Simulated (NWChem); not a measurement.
# HF/def2-SVP run of P2 (diphosphorus)

Aim: the vertical ionisation energy of P2 (diphosphorus) at HF/def2-SVP, from 2 runs. 

Program for the calculation: NWChem 7.3.0.

**The experiment to reproduce.**

From NIST CCCBDB, for the gas: vertical ionisation energy 10.62 eV.

How close the calculation comes is told below.

## (1) Starting point

P2 has 2 atoms, charge 0, and is taken as a singlet. SMILES: `P#P`. The bond length is the measured one.

Bond lengths: P1–P2 1.893 Å.

## (2) A single-point energy at HF/def2-SVP

m1.nw

```
start m1
memory total 2200 mb
geometry units au noautosym nocenter noautoz
  P    0.00000000   0.00000000   0.00000000
  P    0.00000000   0.00000000   3.57800744
end
basis spherical bse
  * library def2-SVP
end
scf
  thresh 1e-08
  maxiter 80
  noprint "final vectors analysis"
end
task scf energy
```

On the command line:

```
$ nwchem m1.nw > m1.out
```

Log:

```text
[...]
  functions       =    36
[...]
  wavefunction    = RHF
[...]
         Total SCF energy =   -681.245301183969
      One-electron energy =  -1068.259072583258
      Two-electron energy =    324.129609257916
 Nuclear repulsion energy =     62.884162141373
        Time for solution =      0.8s
[...]
```

Wall time 1.5 s (1 thread of Intel Xeon Platinum 8259CL at 2.50GHz (Skylake/Cascade Lake), shared host); peak memory 0.1 GiB.

## (3) The doublet cation, same level

nw.xyz

```xyz
2
P2 hf
P      0.000000     0.000000     0.000000
P      0.000000     0.000000     1.893400
```

nw.nw

```
start nw
title "P2 hf"
memory total 2200 mb
charge 1

geometry units angstroms noautosym nocenter noautoz
   load nw.xyz
end

basis spherical bse
   P library def2-SVP
end

scf
   nopen 1
   uhf
   thresh 1e-08
   maxiter 80
   print low
end

task scf energy
```

On the command line:

```
$ nwchem nw.nw > nw.out
```

Log:

```text
[...]
  functions       =    36
[...]
  wavefunction    = UHF
[...]
         Total SCF energy =   -680.871261966744
      One electron energy =  -1059.004823381930
      Two electron energy =    315.249394823376
 Nuclear repulsion energy =     62.884166591810
                       Sz =      0.5000
                 Sz(Sz+1) =      0.7500
                      S^2 =      0.7823
[...]
```

It took 1.7 s on 1 thread of Intel Xeon Platinum 8259CL at 2.50GHz (Skylake/Cascade Lake), shared host; peak memory 0.1 GiB.

## (4) What came out

Level: HF/def2-SVP.

| quantity | value |
| --- | --- |
| singlet P2: total energy | -681.24530 Eh |
| singlet P2: dipole moment | 0.00 D |
| doublet cation: total energy | -680.87126 Eh |
| doublet cation: ⟨S²⟩ | 0.782 |
| vertical ionisation energy (to the doublet cation) | 10.178 eV |

In words: The vertical ionisation energy comes to 10.18 eV (235 kcal/mol). The measured vertical value is 10.62 eV (NIST CCCBDB): this level is 0.44 eV (4 %) too low.
